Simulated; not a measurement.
A calculation on zinc-blende ZnSe returned lattice constant a 5.868 Å, bulk modulus 57.8 GPa, formation enthalpy -1.380 eV/atom.

For reference: lattice constant a 5.668 Å (measured, room temperature, not corrected to a static lattice; as tabulated in Albrecht et al. (1997), arXiv:cond-mat/9706128); bulk modulus 62.4 GPa (measured, temperature not stated, no zero-point or thermal correction, our sources range from 62.4 to 69.3; as tabulated in Toher et al. (2017), arXiv:1611.05714); formation enthalpy -0.85 eV/atom (measured, 298 K, not corrected to a static lattice; as tabulated in Zhang et al. (2018), doi:10.1038/s41524-018-0065-z).

### Question
Which level of theory produced these numbers?
A. PBEsol
B. r²SCAN+rVV10
C. r²SCAN
D. Hartree–Fock

### Answer
D, Hartree–Fock

The others give: PBEsol 5.633 Å, 65.1 GPa, -0.672 eV/atom; r²SCAN+rVV10 5.640 Å, 68.0 GPa, -0.828 eV/atom; r²SCAN 5.665 Å, 65.3 GPa, -0.851 eV/atom.

Unless a cell is named, each level is at its own relaxed cell (Hartree–Fock 25.25, PBEsol 22.35, r²SCAN 22.73, r²SCAN+rVV10 22.42 Å³/atom).

Caveats: the Hartree–Fock cell is over a tenth larger in volume than the measured one, which is the level's own overestimate: the phase is the same, and the other three levels come close to the measured lattice constant. The program's density-functional and Hartree–Fock values are scalar-relativistic unless marked +SOC, with PAW data made under PBE.
